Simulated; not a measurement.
Problem. Al (fcc (Cu type), Fm-3m) is relaxed with the unnamed program at the PBE level (PAW). What lattice parameters of the conventional cell result?

Solution. a = 4.040 Å.

Measured, for comparison: a (Å) 4.018 [static lattice; 0 K; as given in Daniel Mejia-Rodriguez, S. B. Trickey, Physical review. B. (2018), arXiv:1807.09216] against 4.040. The calculation is for a static lattice.

The cell was relaxed with PBE under the symmetry of its start. The volume moved by -40 % from the start of the relaxation.

Potentials: the later of the program's two PAW sets.
